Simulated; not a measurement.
# SiPO (quartet): wB97M-V, B2PLYP, RPA-PBE over vertical spin and charge gaps and displaced geometries, cc-pVDZ

How well do these functionals follow the top wave-function level for SiPO (quartet) over vertical spin and charge gaps and displaced geometries?

The runs use an electronic-structure code, Gaussian basis; cc-pVDZ, all electrons in the functionals, frozen cores in the correlation of double hybrids and RPA.

To be run: wB97M-V, B2PLYP, RPA-PBE, at charge 0, quartet; charge 0, doublet; charge 0, sextet; charge 1, triplet; charge 1, quintet; displaced geometry v1; displaced geometry v2.

35 further runs of the same task are left out: 11 for a known fault of the program, 11 that didn't finish, 13 set aside as unsound or not needed. Runs told in other sessions of the task aren't counted.

## Step 1: What is computed

The geometry is a PBE0/def2-TZVP stationary point (not a proven minimum).

3 atoms, charge 0, spin multiplicity 4.

Atoms are counted from 1 here; the program's logs count them from 0.

Bond lengths: O1–P2 1.484 Å, P2–Si3 2.271 Å. Angles: O1–P2–Si3 116.0°.

No dispersion term is added; wB97M-V holds VV10 nonlocal correlation.

The geometry shown and the zero of energy belong to the point charge 0, quartet. The yardstick, RCCSDT(Q), and other wave-function levels (R restricted, U unrestricted, valence and pair active spaces) come from earlier runs.

## Step 2: wB97M-V, charge 0, quartet

Contents of in.yaml:

```yaml
crystal:
  periodic: [false, false, false]
  atoms:
    - {symbol: O, position_ang: [0.000000, -0.621986, 1.603231]}
    - {symbol: P, position_ang: [0.000000, 0.473546, 0.601473]}
    - {symbol: Si, position_ang: [0.000000, -0.167920, -1.576637]}
basis:
  gaussian: {orbitals: cc-pVDZ}
magnetization: {spin_polarized: true, initial_magnetization: 3}
hamiltonian: {xc: {name: wB97M-V}}
output: {forces: true, orbitals: {seedname: orbitals}}
```

On the command line:

```bash
$ dft run in.yaml --threads 1 --pin off --events-out ev --progress --plain --max-ram 2393MiB
```

The log of the run, shortened:

```text
Functional definition: wB97M-V
  name "wB97M-V"
  cite "Mardirossian & Head-Gordon, J. Chem. Phys. 144, 214110 (2016) doi:10.1063/1.4952647"
  cite "Becke, J. Chem. Phys. 107, 8554 (1997) doi:10.1063/1.475007"
  cite "Vydrov & Van Voorhis, J. Chem. Phys. 133, 244103 (2010) doi:10.1063/1.3521275"
  # Of w^i u^j: cxij and so on, Table III.
[...]
  gx(w, u) = 1 - cx + cx01*u + cx10*w
  gss(w, u) = css00 + css04*u^4 + css10*w + css20*w^2 + css43*w^4*u^3
  gos(w, u) = cos00 + cos10*w + (cos20 + cos21*u)*w^2 + (cos60 + cos61*u)*w^6
[...]
      + integral(e_c_pw_mod_opposite_spin*gos(b97_w_opposite, b97_u_opposite)) + vv10(b, c)
506 factors; integrals over basis functions are off by at most 8.6e-4 eV
140 factors; integrals over basis functions are off by at most 1.4e-5 eV
[...]
mean field -19208.71332878 eV, -705.9071946993 hartree, gradient 1.6e-5 eV, S^2 3.761805; 1 other end points of the search recorded, 0 dependent functions left out
[...]
reference -19208.71335630 eV, -705.9071957105 hartree; 20, 17 occupied and 30, 33 virtual orbitals, 506 factors
Total energy: -19208.71335630 eV, -705.9071957105 hartree
Atom 0 at     0.000000    -0.621986     1.603231 Å, force     0.000000    -1.431277     1.203830 eV/Å
Atom 1 at     0.000000     0.473546     0.601473 Å, force    -0.000000     1.567846    -0.919321 eV/Å
Atom 2 at     0.000000    -0.167920    -1.576637 Å, force    -0.000000    -0.136569    -0.284508 eV/Å
Dipole moment:    -0.000000     0.277947    -0.276981 e Å
```

Run time: 13 s. Hardware: 1 thread of Arm Neoverse V1, shared host.

From the report: ⟨S²⟩ of the determinant 3.762 (pure quartet: 3.75).

## Step 3: wB97M-V, charge 0, doublet

in.yaml: that of step 2 with these lines changed.

```diff
@@ -8,3 +8,3 @@
   gaussian: {orbitals: cc-pVDZ}
-magnetization: {spin_polarized: true, initial_magnetization: 3}
+magnetization: {spin_polarized: true, initial_magnetization: 1}
 hamiltonian: {xc: {name: wB97M-V}}
```

Same command.

The log of the run, shortened:

```text
Functional definition: wB97M-V
  name "wB97M-V"
  cite "Mardirossian & Head-Gordon, J. Chem. Phys. 144, 214110 (2016) doi:10.1063/1.4952647"
  cite "Becke, J. Chem. Phys. 107, 8554 (1997) doi:10.1063/1.475007"
  cite "Vydrov & Van Voorhis, J. Chem. Phys. 133, 244103 (2010) doi:10.1063/1.3521275"
  # Of w^i u^j: cxij and so on, Table III.
[...]
  gx(w, u) = 1 - cx + cx01*u + cx10*w
  gss(w, u) = css00 + css04*u^4 + css10*w + css20*w^2 + css43*w^4*u^3
  gos(w, u) = cos00 + cos10*w + (cos20 + cos21*u)*w^2 + (cos60 + cos61*u)*w^6
[...]
      + integral(e_c_pw_mod_opposite_spin*gos(b97_w_opposite, b97_u_opposite)) + vv10(b, c)
505 factors; integrals over basis functions are off by at most 8.7e-4 eV
140 factors; integrals over basis functions are off by at most 1.4e-5 eV
[...]
mean field -19208.71869997 eV, -705.9073920867 hartree, gradient 6.6e-6 eV, S^2 0.853322; 4 other end points of the search recorded, 0 dependent functions left out
[...]
reference -19208.71872801 eV, -705.9073931171 hartree; 19, 18 occupied and 31, 32 virtual orbitals, 505 factors
Total energy: -19208.71872801 eV, -705.9073931171 hartree
Atom 0 at     0.000000    -0.621986     1.603231 Å, force     0.000000    -1.769483     1.751607 eV/Å
Atom 1 at     0.000000     0.473546     0.601473 Å, force    -0.000000     1.704480    -1.744177 eV/Å
Atom 2 at     0.000000    -0.167920    -1.576637 Å, force    -0.000000     0.065003    -0.007430 eV/Å
Dipole moment:    -0.000000     0.157401    -0.511228 e Å
```

Run time: 28 s. Hardware: 1 thread of Arm Neoverse V1, shared host.

From the report: ⟨S²⟩ of the determinant 0.853 (pure doublet: 0.75).

From charge 0, quartet: -0.5 kJ/mol.

## Step 4: wB97M-V, charge 0, sextet

in.yaml: that of step 3 with these lines changed.

```diff
@@ -8,4 +8,4 @@
   gaussian: {orbitals: cc-pVDZ}
-magnetization: {spin_polarized: true, initial_magnetization: 1}
+magnetization: {spin_polarized: true, initial_magnetization: 5}
 hamiltonian: {xc: {name: wB97M-V}}
-output: {forces: true, orbitals: {seedname: orbitals}}
+output: {orbitals: {seedname: orbitals}}
```

Launched as before.

The log of the run, shortened:

```text
Functional definition: wB97M-V
  name "wB97M-V"
  cite "Mardirossian & Head-Gordon, J. Chem. Phys. 144, 214110 (2016) doi:10.1063/1.4952647"
  cite "Becke, J. Chem. Phys. 107, 8554 (1997) doi:10.1063/1.475007"
  cite "Vydrov & Van Voorhis, J. Chem. Phys. 133, 244103 (2010) doi:10.1063/1.3521275"
  # Of w^i u^j: cxij and so on, Table III.
[...]
  gx(w, u) = 1 - cx + cx01*u + cx10*w
  gss(w, u) = css00 + css04*u^4 + css10*w + css20*w^2 + css43*w^4*u^3
  gos(w, u) = cos00 + cos10*w + (cos20 + cos21*u)*w^2 + (cos60 + cos61*u)*w^6
[...]
      + integral(e_c_pw_mod_opposite_spin*gos(b97_w_opposite, b97_u_opposite)) + vv10(b, c)
506 factors; integrals over basis functions are off by at most 8.6e-4 eV
140 factors; integrals over basis functions are off by at most 1.4e-5 eV
[...]
mean field -19204.31228848 eV, -705.7454594512 hartree, gradient 4.5e-5 eV, S^2 8.757053; 1 other end points of the search recorded, 0 dependent functions left out
reference -19204.31231555 eV, -705.7454604461 hartree; 21, 16 occupied and 29, 34 virtual orbitals, 506 factors
Total energy: -19204.31231555 eV, -705.7454604461 hartree
```

Run time: 12 s. Hardware: 1 thread of Arm Neoverse V1, shared host.

From the report: ⟨S²⟩ of the determinant 8.757 (pure sextet: 8.75).

From charge 0, quartet: +424.6 kJ/mol.

## Step 5: wB97M-V, charge 1, triplet

in.yaml: that of step 4 with these lines changed.

```diff
@@ -8,3 +8,4 @@
   gaussian: {orbitals: cc-pVDZ}
-magnetization: {spin_polarized: true, initial_magnetization: 5}
+total_charge: 1
+magnetization: {spin_polarized: true, initial_magnetization: 2}
 hamiltonian: {xc: {name: wB97M-V}}
```

Launched as before.

The log of the run, shortened:

```text
Functional definition: wB97M-V
  name "wB97M-V"
  cite "Mardirossian & Head-Gordon, J. Chem. Phys. 144, 214110 (2016) doi:10.1063/1.4952647"
  cite "Becke, J. Chem. Phys. 107, 8554 (1997) doi:10.1063/1.475007"
  cite "Vydrov & Van Voorhis, J. Chem. Phys. 133, 244103 (2010) doi:10.1063/1.3521275"
  # Of w^i u^j: cxij and so on, Table III.
[...]
  gx(w, u) = 1 - cx + cx01*u + cx10*w
  gss(w, u) = css00 + css04*u^4 + css10*w + css20*w^2 + css43*w^4*u^3
  gos(w, u) = cos00 + cos10*w + (cos20 + cos21*u)*w^2 + (cos60 + cos61*u)*w^6
[...]
      + integral(e_c_pw_mod_opposite_spin*gos(b97_w_opposite, b97_u_opposite)) + vv10(b, c)
505 factors; integrals over basis functions are off by at most 8.7e-4 eV
140 factors; integrals over basis functions are off by at most 1.4e-5 eV
[...]
mean field -19200.85263475 eV, -705.6183195218 hartree, gradient 2.4e-5 eV, S^2 2.017184; 3 other end points of the search recorded, 0 dependent functions left out
reference -19200.85266404 eV, -705.6183205983 hartree; 19, 17 occupied and 31, 33 virtual orbitals, 505 factors
Total energy: -19200.85266404 eV, -705.6183205983 hartree
```

Wall time 13 s (1 thread of Arm Neoverse V1, shared host).

From the report: ⟨S²⟩ of the determinant 2.017 (pure triplet: 2.00).

From charge 0, quartet: +758.4 kJ/mol.

## Step 6: wB97M-V, charge 1, quintet

in.yaml: that of step 5 with these lines changed.

```diff
@@ -9,4 +9,4 @@
 total_charge: 1
-magnetization: {spin_polarized: true, initial_magnetization: 2}
+magnetization: {spin_polarized: true, initial_magnetization: 4}
 hamiltonian: {xc: {name: wB97M-V}}
-output: {orbitals: {seedname: orbitals}}
+output: {forces: true, orbitals: {seedname: orbitals}}
```

Launched as before.

The log of the run, shortened:

```text
Functional definition: wB97M-V
  name "wB97M-V"
  cite "Mardirossian & Head-Gordon, J. Chem. Phys. 144, 214110 (2016) doi:10.1063/1.4952647"
  cite "Becke, J. Chem. Phys. 107, 8554 (1997) doi:10.1063/1.475007"
  cite "Vydrov & Van Voorhis, J. Chem. Phys. 133, 244103 (2010) doi:10.1063/1.3521275"
  # Of w^i u^j: cxij and so on, Table III.
[...]
  gx(w, u) = 1 - cx + cx01*u + cx10*w
  gss(w, u) = css00 + css04*u^4 + css10*w + css20*w^2 + css43*w^4*u^3
  gos(w, u) = cos00 + cos10*w + (cos20 + cos21*u)*w^2 + (cos60 + cos61*u)*w^6
[...]
      + integral(e_c_pw_mod_opposite_spin*gos(b97_w_opposite, b97_u_opposite)) + vv10(b, c)
505 factors; integrals over basis functions are off by at most 8.7e-4 eV
140 factors; integrals over basis functions are off by at most 1.4e-5 eV
[...]
mean field -19197.40080494 eV, -705.4914671158 hartree, gradient 4.5e-5 eV, S^2 6.010120; 4 other end points of the search recorded, 0 dependent functions left out
[...]
reference -19197.40083311 eV, -705.4914681511 hartree; 20, 16 occupied and 30, 34 virtual orbitals, 505 factors
Total energy: -19197.40083311 eV, -705.4914681511 hartree
Atom 0 at     0.000000    -0.621986     1.603231 Å, force    -0.000000    -2.429648     1.894450 eV/Å
Atom 1 at     0.000000     0.473546     0.601473 Å, force    -0.000000     2.160439    -3.367417 eV/Å
Atom 2 at     0.000000    -0.167920    -1.576637 Å, force     0.000000     0.269208     1.472967 eV/Å
Dipole moment:     0.000000     0.185953    -0.839559 e Å
```

Wall time 15 s (1 thread of Arm Neoverse V1, shared host).

From the report: ⟨S²⟩ of the determinant 6.010 (pure quintet: 6.00).

From charge 0, quartet: +1091.5 kJ/mol.

## Step 7: wB97M-V, displaced geometry v1

Contents of in.yaml:

```yaml
crystal:
  periodic: [false, false, false]
  atoms:
    - {symbol: O, position_ang: [-0.017292, -0.631477, 1.627952]}
    - {symbol: P, position_ang: [-0.018125, 0.447913, 0.615041]}
    - {symbol: Si, position_ang: [0.029839, -0.134243, -1.605682]}
basis:
  gaussian: {orbitals: cc-pVDZ}
magnetization: {spin_polarized: true, initial_magnetization: 3}
hamiltonian: {xc: {name: wB97M-V}}
output: {orbitals: {seedname: orbitals}}
```

Launched as before.

The log of the run, shortened:

```text
Functional definition: wB97M-V
  name "wB97M-V"
  cite "Mardirossian & Head-Gordon, J. Chem. Phys. 144, 214110 (2016) doi:10.1063/1.4952647"
  cite "Becke, J. Chem. Phys. 107, 8554 (1997) doi:10.1063/1.475007"
  cite "Vydrov & Van Voorhis, J. Chem. Phys. 133, 244103 (2010) doi:10.1063/1.3521275"
  # Of w^i u^j: cxij and so on, Table III.
[...]
  gx(w, u) = 1 - cx + cx01*u + cx10*w
  gss(w, u) = css00 + css04*u^4 + css10*w + css20*w^2 + css43*w^4*u^3
  gos(w, u) = cos00 + cos10*w + (cos20 + cos21*u)*w^2 + (cos60 + cos61*u)*w^6
[...]
      + integral(e_c_pw_mod_opposite_spin*gos(b97_w_opposite, b97_u_opposite)) + vv10(b, c)
506 factors; integrals over basis functions are off by at most 9.1e-4 eV
140 factors; integrals over basis functions are off by at most 1.4e-5 eV
[...]
mean field -19208.70255027 eV, -705.9067985964 hartree, gradient 1.6e-5 eV, S^2 3.761505; 1 other end points of the search recorded, 0 dependent functions left out
reference -19208.70257779 eV, -705.9067996074 hartree; 20, 17 occupied and 30, 33 virtual orbitals, 506 factors
Total energy: -19208.70257779 eV, -705.9067996074 hartree
```

Wall time 10 s (1 thread of Arm Neoverse V1, shared host).

From the report: ⟨S²⟩ of the determinant 3.762 (pure quartet: 3.75).

From charge 0, quartet: +1.0 kJ/mol.

## Step 8: wB97M-V, displaced geometry v2

Contents of in.yaml:

```yaml
crystal:
  periodic: [false, false, false]
  atoms:
    - {symbol: O, position_ang: [0.101060, -0.616442, 1.597170]}
    - {symbol: P, position_ang: [-0.063814, 0.487464, 0.607005]}
    - {symbol: Si, position_ang: [0.012806, -0.186426, -1.579285]}
basis:
  gaussian: {orbitals: cc-pVDZ}
magnetization: {spin_polarized: true, initial_magnetization: 3}
hamiltonian: {xc: {name: wB97M-V}}
output: {orbitals: {seedname: orbitals}}
```

The command is unchanged.

The log of the run, shortened:

```text
Functional definition: wB97M-V
  name "wB97M-V"
  cite "Mardirossian & Head-Gordon, J. Chem. Phys. 144, 214110 (2016) doi:10.1063/1.4952647"
  cite "Becke, J. Chem. Phys. 107, 8554 (1997) doi:10.1063/1.475007"
  cite "Vydrov & Van Voorhis, J. Chem. Phys. 133, 244103 (2010) doi:10.1063/1.3521275"
  # Of w^i u^j: cxij and so on, Table III.
[...]
  gx(w, u) = 1 - cx + cx01*u + cx10*w
  gss(w, u) = css00 + css04*u^4 + css10*w + css20*w^2 + css43*w^4*u^3
  gos(w, u) = cos00 + cos10*w + (cos20 + cos21*u)*w^2 + (cos60 + cos61*u)*w^6
[...]
      + integral(e_c_pw_mod_opposite_spin*gos(b97_w_opposite, b97_u_opposite)) + vv10(b, c)
506 factors; integrals over basis functions are off by at most 8.6e-4 eV
140 factors; integrals over basis functions are off by at most 1.5e-5 eV
[...]
mean field -19208.73199410 eV, -705.9078806370 hartree, gradient 1.9e-5 eV, S^2 3.762308; 1 other end points of the search recorded, 0 dependent functions left out
reference -19208.73202169 eV, -705.9078816509 hartree; 20, 17 occupied and 30, 33 virtual orbitals, 506 factors
Total energy: -19208.73202169 eV, -705.9078816509 hartree
```

Run time: 12 s. Hardware: 1 thread of Arm Neoverse V1, shared host.

From the report: ⟨S²⟩ of the determinant 3.762 (pure quartet: 3.75).

From charge 0, quartet: -1.8 kJ/mol.

## Step 9: B2PLYP, charge 0, quartet

Contents of in.yaml:

```yaml
crystal:
  periodic: [false, false, false]
  atoms:
    - {symbol: O, position_ang: [0.000000, -0.621986, 1.603231]}
    - {symbol: P, position_ang: [0.000000, 0.473546, 0.601473]}
    - {symbol: Si, position_ang: [0.000000, -0.167920, -1.576637]}
basis:
  gaussian: {orbitals: cc-pVDZ}
magnetization: {spin_polarized: true, initial_magnetization: 3}
hamiltonian: {xc: {name: B2PLYP}}
correlation: {electrons: outside_noble_gas}
```

The command is unchanged.

The log of the run, shortened:

```text
Functional definition: B2PLYP
  name "B2PLYP"
  cite "Grimme, J. Chem. Phys. 124, 034108 (2006) doi:10.1063/1.2148954"
  cite "Becke, Phys. Rev. A 38, 3098 (1988) doi:10.1103/PhysRevA.38.3098"
  cite "Lee, Yang & Parr, Phys. Rev. B 37, 785 (1988) doi:10.1103/PhysRevB.37.785"
[...]
506 factors; integrals over basis functions are off by at most 8.6e-4 eV
[...]
mean field -19198.37576124 eV, -705.5272960990 hartree, gradient 2.5e-6 eV, S^2 3.773094; 2 other end points of the search recorded, 0 dependent functions left out
11 core orbitals not correlated: weight in the atoms' cores, before any rotation towards them, 1.000 or more for the frozen orbitals, at most 0.000 for the correlated occupied ones
reference -19198.37588084 eV, -705.5273004944 hartree; 9, 6 occupied and 30, 33 virtual orbitals, 506 factors
second order -12.34038391 eV of doubles, -0.00000000 eV of singles
Total energy: -19201.70778450 eV, -705.6497456952 hartree
```

It took 3.9 s on 1 thread of Arm Neoverse V1, shared host.

From the report: ⟨S²⟩ of the determinant 3.773 (pure quartet: 3.75).

## Step 10: B2PLYP, charge 0, doublet

in.yaml: that of step 9 with these lines changed.

```diff
@@ -8,3 +8,3 @@
   gaussian: {orbitals: cc-pVDZ}
-magnetization: {spin_polarized: true, initial_magnetization: 3}
+magnetization: {spin_polarized: true, initial_magnetization: 1}
 hamiltonian: {xc: {name: B2PLYP}}
```

The command is unchanged.

The log of the run, shortened:

```text
Functional definition: B2PLYP
  name "B2PLYP"
  cite "Grimme, J. Chem. Phys. 124, 034108 (2006) doi:10.1063/1.2148954"
  cite "Becke, Phys. Rev. A 38, 3098 (1988) doi:10.1103/PhysRevA.38.3098"
  cite "Lee, Yang & Parr, Phys. Rev. B 37, 785 (1988) doi:10.1103/PhysRevB.37.785"
[...]
505 factors; integrals over basis functions are off by at most 8.7e-4 eV
[...]
mean field -19198.32218563 eV, -705.5253272319 hartree, gradient 2.3e-6 eV, S^2 1.324083; 17 other end points of the search recorded, 0 dependent functions left out
11 core orbitals not correlated: weight in the atoms' cores, before any rotation towards them, 1.000 or more for the frozen orbitals, at most 0.000 for the correlated occupied ones
reference -19198.32230484 eV, -705.5253316127 hartree; 8, 7 occupied and 31, 32 virtual orbitals, 505 factors
second order -12.25656278 eV of doubles, -0.00000000 eV of singles
Total energy: -19201.63157679 eV, -705.6469451137 hartree
```

Run time: 39 s. Hardware: 1 thread of Arm Neoverse V1, shared host.

From the report: ⟨S²⟩ of the determinant 1.324 (pure doublet: 0.75). The determinant of B2PLYP (⟨S²⟩ 1.32) is far from a pure spin state, so its energy mixes those of several spin states; that is harmless only where they are near-degenerate.

From charge 0, quartet: +7.4 kJ/mol.

## Step 11: B2PLYP, charge 0, sextet

in.yaml: that of step 10 with these lines changed.

```diff
@@ -8,3 +8,3 @@
   gaussian: {orbitals: cc-pVDZ}
-magnetization: {spin_polarized: true, initial_magnetization: 1}
+magnetization: {spin_polarized: true, initial_magnetization: 5}
 hamiltonian: {xc: {name: B2PLYP}}
```

Launched as before.

The log of the run, shortened:

```text
Functional definition: B2PLYP
  name "B2PLYP"
  cite "Grimme, J. Chem. Phys. 124, 034108 (2006) doi:10.1063/1.2148954"
  cite "Becke, Phys. Rev. A 38, 3098 (1988) doi:10.1103/PhysRevA.38.3098"
  cite "Lee, Yang & Parr, Phys. Rev. B 37, 785 (1988) doi:10.1103/PhysRevB.37.785"
[...]
506 factors; integrals over basis functions are off by at most 8.6e-4 eV
[...]
mean field -19194.63852342 eV, -705.3899551425 hartree, gradient 4.7e-6 eV, S^2 8.768380; 4 other end points of the search recorded, 0 dependent functions left out
11 core orbitals not correlated: weight in the atoms' cores, before any rotation towards them, 1.000 or more for the frozen orbitals, at most 0.000 for the correlated occupied ones
reference -19194.63863825 eV, -705.3899593625 hartree; 10, 5 occupied and 29, 34 virtual orbitals, 506 factors
second order -10.60228664 eV of doubles, -0.00000000 eV of singles
Total energy: -19197.50125565 eV, -705.4951586113 hartree
```

It took 4.6 s on 1 thread of Arm Neoverse V1, shared host.

From the report: ⟨S²⟩ of the determinant 8.768 (pure sextet: 8.75).

From charge 0, quartet: +405.9 kJ/mol.

## Step 12: B2PLYP, charge 1, triplet

in.yaml: that of step 11 with these lines changed.

```diff
@@ -8,3 +8,4 @@
   gaussian: {orbitals: cc-pVDZ}
-magnetization: {spin_polarized: true, initial_magnetization: 5}
+total_charge: 1
+magnetization: {spin_polarized: true, initial_magnetization: 2}
 hamiltonian: {xc: {name: B2PLYP}}
```

Launched as before.

The log of the run, shortened:

```text
Functional definition: B2PLYP
  name "B2PLYP"
  cite "Grimme, J. Chem. Phys. 124, 034108 (2006) doi:10.1063/1.2148954"
  cite "Becke, Phys. Rev. A 38, 3098 (1988) doi:10.1103/PhysRevA.38.3098"
  cite "Lee, Yang & Parr, Phys. Rev. B 37, 785 (1988) doi:10.1103/PhysRevB.37.785"
[...]
505 factors; integrals over basis functions are off by at most 8.7e-4 eV
[...]
mean field -19190.53376223 eV, -705.2391079509 hartree, gradient 4.7e-6 eV, S^2 2.043581; 4 other end points of the search recorded, 0 dependent functions left out
11 core orbitals not correlated: weight in the atoms' cores, before any rotation towards them, 1.000 or more for the frozen orbitals, at most 0.000 for the correlated occupied ones
reference -19190.53387742 eV, -705.2391121840 hartree; 8, 6 occupied and 31, 33 virtual orbitals, 505 factors
second order -12.24543178 eV of doubles, -0.00000000 eV of singles
Total energy: -19193.84014400 eV, -705.3606152398 hartree
```

Wall time 5.5 s (1 thread of Arm Neoverse V1, shared host).

From the report: ⟨S²⟩ of the determinant 2.044 (pure triplet: 2.00).

From charge 0, quartet: +759.1 kJ/mol.

## Step 13: B2PLYP, charge 1, quintet

in.yaml: that of step 12 with these lines changed.

```diff
@@ -9,3 +9,3 @@
 total_charge: 1
-magnetization: {spin_polarized: true, initial_magnetization: 2}
+magnetization: {spin_polarized: true, initial_magnetization: 4}
 hamiltonian: {xc: {name: B2PLYP}}
```

The command is unchanged.

The log of the run, shortened:

```text
Functional definition: B2PLYP
  name "B2PLYP"
  cite "Grimme, J. Chem. Phys. 124, 034108 (2006) doi:10.1063/1.2148954"
  cite "Becke, Phys. Rev. A 38, 3098 (1988) doi:10.1103/PhysRevA.38.3098"
  cite "Lee, Yang & Parr, Phys. Rev. B 37, 785 (1988) doi:10.1103/PhysRevB.37.785"
[...]
505 factors; integrals over basis functions are off by at most 8.7e-4 eV
[...]
mean field -19187.57021123 eV, -705.1301994604 hartree, gradient 4.0e-6 eV, S^2 6.017991; 8 other end points of the search recorded, 0 dependent functions left out
11 core orbitals not correlated: weight in the atoms' cores, before any rotation towards them, 1.000 or more for the frozen orbitals, at most 0.000 for the correlated occupied ones
reference -19187.57033070 eV, -705.1302038508 hartree; 9, 5 occupied and 30, 34 virtual orbitals, 505 factors
second order -11.04685588 eV of doubles, -0.00000000 eV of singles
Total energy: -19190.55298178 eV, -705.2398142565 hartree
```

Wall time 11 s (1 thread of Arm Neoverse V1, shared host).

From the report: ⟨S²⟩ of the determinant 6.018 (pure quintet: 6.00).

From charge 0, quartet: +1076.3 kJ/mol.

(Continued in part 2 of 2.)
